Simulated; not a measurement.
CuCl: computed property card

CuCl:
```
CuCl
1.0
    0.00000     2.64496     2.64496
    2.64496     0.00000     2.64496
    2.64496     2.64496     0.00000
Cu Cl
1 1
Direct
  0.00000   0.00000   0.00000
  0.75000   0.75000   0.75000
```

Space group F-43m (No. 216), zinc blende; conventional cell a = 5.290 Å, b = 5.290 Å, c = 5.290 Å, α = 90.00°, β = 90.00°, γ = 90.00°.

Method: PBEsol in a plane-wave PAW code. Geometry: relaxed at this level of theory. Other levels are named where they apply.

### Cell and energy

```yaml
volume_per_atom: 18.50 Å³
density: 4.44 g/cm³
Formation energy from the elements (no fitted shifts): -0.37 eV/atom
```

### Electronic structure

```yaml
band_gap: 0.55 eV (direct)
valence_band_maximum: at Γ
conduction_band_minimum: at Γ
electron_effective_mass: 0.20 mₑ (isotropic)
Hole effective mass, band 1 of 3 at the edge: 1.3 along [100], 5.8 along [110], 2.7 along [111] (mₑ)
Hole effective mass, band 2 of 3 at the edge: 1.3 along [100], 1.3 along [110], 2.7 along [111] (mₑ)
Hole effective mass, band 3 of 3 at the edge: 0.34 along [100], 0.28 along [110], 0.27 along [111] (mₑ)
HSE06 gap on the PBEsol cell: 2.45 eV
```

### Mechanics

```yaml
Bulk modulus (Birch–Murnaghan fit): 62.9 GPa
Pressure derivative B′: 5.1
Elastic constants (relaxed ions, GPa): C11 = 71.3, C12 = 58.7, C44 = 15.9
mechanical_stability: stable (all eigenvalues of C positive)
hill_bulk_and_shear_moduli: 62.9 and 11.0 GPa
Young's modulus: 31.1 GPa
Poisson's ratio: 0.42
debye_temperature_from_the_elastic_constants: 201 K
Piezoelectric stress constants (proper, relaxed ions, C/m²): e14 = e25 = e36 = -0.43
```

### Dielectric response

```yaml
Electronic dielectric constant ε∞ (DFPT): 5.59
Born charges (a third of the trace): Cu +1.05, Cl -1.05 e
Largest static χ(2) component: 250 pm/V
```

Measured values beside these (the calculation is for a static lattice, so differences also hold thermal and zero-point effects unless the basis says static lattice):

| quantity | measured | PBEsol | basis and source |
|---|---|---|---|
| gap (eV) | 3.39 | 0.55; HSE06 2.45 | 0 K or low temperature; 2 K; as given in arXiv:1206.3780 |
| a (Å) | 5.409 | 5.290 | 0 K or low temperature; extrapolated to low temperature; as given in arXiv:1206.3780 |
| B₀ (GPa) | 38.1 | 62.9 | temperature not stated; as given in Abhijith M. Gopakumar, M. K. Gupta, R. Mittal et al., Physical Chemistry Chemical Physics (2017), arXiv:1612.07068 |
| ε∞ | 3.61 | 5.59 | room temperature; as given in Albert Feldman, Deane Horowitz, Journal of the Optical Society of America (1969), doi:10.1364/josa.59.001406 |
| ΔH_f (eV/atom) | -0.71 | -0.37 | room temperature; 298 K; as given in CRC Handbook of Chemistry and Physics, Standard Thermodynamic Properties of Chemical Substances |

The PBEsol relaxation kept the symmetry of its start. No spin polarisation was allowed. Signs of piezoelectric constants follow the polarity of the cell as given. The references are the lowest solids computed at this level, not always the standard phases (solids in place of the gases).

Potentials: the earlier of the program's two PAW sets. The files were generated under PBE; for other functionals the program regenerates the frozen cores, and for LDA and PBEsol the local potential too.
